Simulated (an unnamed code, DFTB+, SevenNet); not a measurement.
## Ladder of methods for the cohesive energy of bcc Fe

Reference value: 4.32 eV/atom (measured, finite-temperature (and zero-point) corrections as in the cited sets; as tabulated in Jana et al. (2018), arXiv:1807.00350).

```json
[
 {"level (code)": "GFN1-xTB (DFTB+)", "value (eV/atom)": "4.94", "cell (Å³/atom)": "11.49", "error (eV/atom)": "+0.62"},
 {"level (code)": "SevenNet-0 (SevenNet)", "value (eV/atom)": "4.93", "cell (Å³/atom)": "11.52", "error (eV/atom)": "+0.61"},
 {"level (code)": "LDA (unnamed code)", "value (eV/atom)": "6.45", "cell (Å³/atom)": "10.40", "error (eV/atom)": "+2.13"},
 {"level (code)": "BLYP (unnamed code)", "value (eV/atom)": "4.01", "cell (Å³/atom)": "11.86", "error (eV/atom)": "-0.31"},
 {"level (code)": "PBE (unnamed code)", "value (eV/atom)": "4.91", "cell (Å³/atom)": "11.34", "error (eV/atom)": "+0.59"},
 {"level (code)": "PBE-D3(BJ) (unnamed code)", "value (eV/atom)": "5.28", "cell (Å³/atom)": "11.05", "error (eV/atom)": "+0.96"},
 {"level (code)": "r²SCAN (unnamed code)", "value (eV/atom)": "4.66", "cell (Å³/atom)": "11.77", "error (eV/atom)": "+0.34"},
 {"level (code)": "PBE0 (unnamed code)", "value (eV/atom)": "3.38", "cell (Å³/atom)": "12.32", "error (eV/atom)": "-0.94"}
]
```

Leaving aside GFN1-xTB, SevenNet-0, which can be fitted to such values or carry a doubt: Nearest, and too close to rank with a margin of 0.03 eV/atom (twice that across the reference) picked here for doubts on the reference and the settings: BLYP (-0.31 eV/atom), r²SCAN (+0.34 eV/atom). LDA (+2.13 eV/atom) misses by most. Every level misses the reference by more than 0.3 eV/atom. LDA's large miss is its well-known overbinding.

Spin-polarised runs: LDA (parallel moments), BLYP (parallel moments), PBE (parallel moments), PBE-D3(BJ) (parallel moments), r²SCAN (parallel moments), PBE0 (parallel moments). GFN1-xTB: the free atoms are run in the same model without spin. GFN1-xTB: the method was fitted mainly to molecules. SevenNet-0: free atoms can lie outside what these potentials were trained on. PBE0: the free atom's electronic state is in doubt. Each level is taken at its own relaxed cell. Cutoffs and k meshes differ between the levels. The unnamed code's density-functional and Hartree–Fock values are scalar-relativistic unless marked +SOC, with PAW data made under PBE.

Machine-learned potentials (SevenNet-0) are trained on DFT data, which may include these solids.

Differences are worked out from the printed values.

The unnamed code is an electronic-structure program.
